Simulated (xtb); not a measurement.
xtb input (GFN2-xTB):

```bash
xtb mol.xyz --gfn 2 --ohess tight --chrg 0 --uhf 1
```
mol.xyz:
```
4

C     -0.00320259     0.03775521     0.38136217
Cl     0.00549341     1.69782644    -0.14755029
Cl     1.44404835    -0.80641157    -0.12332245
Cl    -1.45000569    -0.85168610    -0.16342084
```

Output:

```
-----------------------------------------------------------
     |                   =====================                   |
     |                           x T B                           |
     |                   =====================                   |
     |                         S. Grimme                         |
     |          Mulliken Center for Theoretical Chemistry        |
     |                    University of Bonn                     |
      -----------------------------------------------------------

   xtb is free software: you can redistribute it and/or modify it under
   the terms of the GNU Lesser General Public License as published by
   the Free Software Foundation, either version 3 of the License, or
   (at your option) any later version.

   xtb is distributed in the hope that it will be useful,
   but WITHOUT ANY WARRANTY; without even the implied warranty of
   MERCHANTABILITY or FITNESS FOR A PARTICULAR PURPOSE.  See the
   GNU Lesser General Public License for more details.

   Cite this work as:
   * C. Bannwarth, E. Caldeweyher, S. Ehlert, A. Hansen, P. Pracht,
     J. Seibert, S. Spicher, S. Grimme, WIREs Comput. Mol. Sci., 2020, 11,
     e01493. DOI: 10.1002/wcms.1493

   for GFN2-xTB:
   * C. Bannwarth, S. Ehlert and S. Grimme., J. Chem. Theory Comput., 2019,
     15, 1652-1671. DOI: 10.1021/acs.jctc.8b01176
   for GFN1-xTB:
   * S. Grimme, C. Bannwarth, P. Shushkov, J. Chem. Theory Comput., 2017,
     13, 1989-2009. DOI: 10.1021/acs.jctc.7b00118
   for GFN0-xTB:
   * P. Pracht, E. Caldeweyher, S. Ehlert, S. Grimme, ChemRxiv, 2019, preprint.
     DOI: 10.26434/chemrxiv.8326202.v1
   for GFN-FF:
   * S. Spicher and S. Grimme, Angew. Chem. Int. Ed., 2020, 59, 15665-15673.
     DOI: 10.1002/anie.202004239

   for ALPB and GBSA implicit solvation:
   * S. Ehlert, M. Stahn, S. Spicher, S. Grimme, J. Chem. Theory Comput.,
     2021, 17, 4250-4261. DOI: 10.1021/acs.jctc.1c00471

   for ddCOSMO and CPCM-X implicit solvation:
   * M. Stahn, S. Ehlert, S. Grimme, J. Phys. Chem. A,
     2023, XX, XXXX-XXXX. DOI: 10.1021/acs.jpca.3c04382

   for DFT-D4:
   * E. Caldeweyher, C. Bannwarth and S. Grimme, J. Chem. Phys., 2017,
     147, 034112. DOI: 10.1063/1.4993215
   * E. Caldeweyher, S. Ehlert, A. Hansen, H. Neugebauer, S. Spicher,
     C. Bannwarth and S. Grimme, J. Chem. Phys., 2019, 150, 154122.
     DOI: 10.1063/1.5090222
   * E. Caldeweyher, J.-M. Mewes, S. Ehlert and S. Grimme, Phys. Chem. Chem. Phys.
     2020, 22, 8499-8512. DOI: 10.1039/D0CP00502A

   for sTDA-xTB:
   * S. Grimme and C. Bannwarth, J. Chem. Phys., 2016, 145, 054103.
     DOI: 10.1063/1.4959605

   in the mass-spec context:
   * V. Asgeirsson, C. Bauer and S. Grimme, Chem. Sci., 2017, 8, 4879.
[...]
molecular quadrupole (traceless):
                xx          xy          yy          xz          yz          zz
 q only:       -0.369      -0.001      -0.366      -0.015       0.008       0.735
  q+dip:       -0.349       0.000      -0.351      -0.014      -0.002       0.700
   full:       -0.126       0.000      -0.128      -0.005      -0.004       0.254

           -------------------------------------------------
          |                Geometry Summary                 |
           -------------------------------------------------

      molecular mass/u    :      118.3695486
   center of mass at/Å    :       -0.0002417       0.0191901      -0.0636280
  moments of inertia/u·Å² :        0.1505382E+03   0.1505722E+03   0.2986252E+03
rotational constants/cm⁻¹ :        0.1119824E+00   0.1119571E+00   0.5645079E-01

 * 3 selected distances

     #   Z          #   Z                                           value/Å
     1   6 C        2  17 Cl                                      1.7093701 (min)
     1   6 C        3  17 Cl                                      1.7096938
     1   6 C        4  17 Cl                                      1.7098428 (max)

 * 1 distinct bonds (by element types)

   Z      Z             #   av. dist./Å        max./Å        min./Å
   6 C   17 Cl          3     1.7096356     1.7098428     1.7093701

           -------------------------------------------------
          |               Frequency Printout                |
           -------------------------------------------------
 projected vibrational frequencies (cm⁻¹)
eigval :       -0.00    -0.00    -0.00     0.00     0.00     0.00
eigval :      241.05   241.09   313.52   516.31   769.58   770.29
 reduced masses (amu)
   1: 34.68   2: 33.15   3: 34.71   4: 34.51   5: 33.60   6: 34.59   7: 34.10   8: 34.10
   9: 20.79  10: 29.05  11: 15.92  12: 15.92
 IR intensities (km·mol⁻¹)
   1:  0.02   2:  0.00   3:  0.01   4:  0.05   5:  0.01   6:  0.03   7:  3.68   8:  3.66
   9:  0.85  10:  4.37  11:  0.51  12:  0.50
 Raman intensities (Ä⁴*amu⁻¹)
   1:  0.00   2:  0.00   3:  0.00   4:  0.00   5:  0.00   6:  0.00   7:  0.00   8:  0.00
   9:  0.00  10:  0.00  11:  0.00  12:  0.00
 output can be read by thermo (or use thermo option).
 writing <g98.out> molden fake output.
 recommended (thermochemical) frequency scaling factor: 1.0
           -------------------------------------------------
          |             Thermodynamic Functions             |
           -------------------------------------------------

c3v symmetry found (for desy threshold:  0.10E+00) used in thermo

          ...................................................
          :                      SETUP                      :
          :.................................................:
Note: The following floating-point exceptions are signalling: IEEE_UNDERFLOW_FLAG IEEE_DENORMAL
normal termination of xtb
          :  # frequencies                           6      :
          :  # imaginary freq.                       0      :
          :  linear?                             false      :
          :  only rotor calc.                    false      :
          :  symmetry                              c3v      :
          :  rotational number                       3      :
          :  scaling factor                  1.0000000      :
          :  rotor cutoff                   50.0000000 cm⁻¹ :
          :  imag. cutoff                  -20.0000000 cm⁻¹ :
          :.................................................:

    mode    ω/cm⁻¹     T·S(HO)/kcal·mol⁻¹    T·S(FR)/kcal·mol⁻¹   T·S(vib)
   ------------------------------------------------------------------------
       1    241.05    -0.53521 ( 99.82%)    -0.59046 (  0.18%)    -0.53532
       2    241.09    -0.53512 ( 99.82%)    -0.59041 (  0.18%)    -0.53522
   ------------------------------------------------------------------------

   temp. (K)  partition function   enthalpy   heat capacity  entropy
                                   cal/mol     cal/K/mol   cal/K/mol   J/K/mol
 298.15  VIB   3.11                 1122.763      7.817      6.020
         ROT  0.662E+05              888.752      2.981     25.042
         INT  0.206E+06             2011.516     10.798     31.062
         TR   0.125E+28             1481.254      4.968     40.202
         TOT                        3492.7696    15.7658    71.2640   298.1686

       T/K    H(0)-H(T)+PV         H(T)/Eh          T*S/Eh         G(T)/Eh
   ------------------------------------------------------------------------
    298.15    0.556608E-02    0.120630E-01    0.338598E-01   -0.217968E-01
   ------------------------------------------------------------------------

         :::::::::::::::::::::::::::::::::::::::::::::::::::::
         ::                  THERMODYNAMIC                  ::
         :::::::::::::::::::::::::::::::::::::::::::::::::::::
         :: total free energy         -15.742916921588 Eh   ::
         ::.................................................::
         :: total energy              -15.721120138967 Eh   ::
         :: zero point energy           0.006496965316 Eh   ::
         :: G(RRHO) w/o ZPVE           -0.028293747937 Eh   ::
         :: G(RRHO) contrib.           -0.021796782621 Eh   ::
         :::::::::::::::::::::::::::::::::::::::::::::::::::::

optimized geometry written to: xtbopt.xyz

           -------------------------------------------------
          | TOTAL ENERGY              -15.721120138967 Eh   |
          | TOTAL ENTHALPY            -15.709057091035 Eh   |
          | TOTAL FREE ENERGY         -15.742916921588 Eh   |
          | GRADIENT NORM               0.000173890272 Eh/α |
          | HOMO-LUMO GAP               3.768654086391 eV   |
           -------------------------------------------------

------------------------------------------------------------------------
------------------------------------------------------------------------
 total:
 SCF:
 ANC optimizer:
 analytical hessian:
```
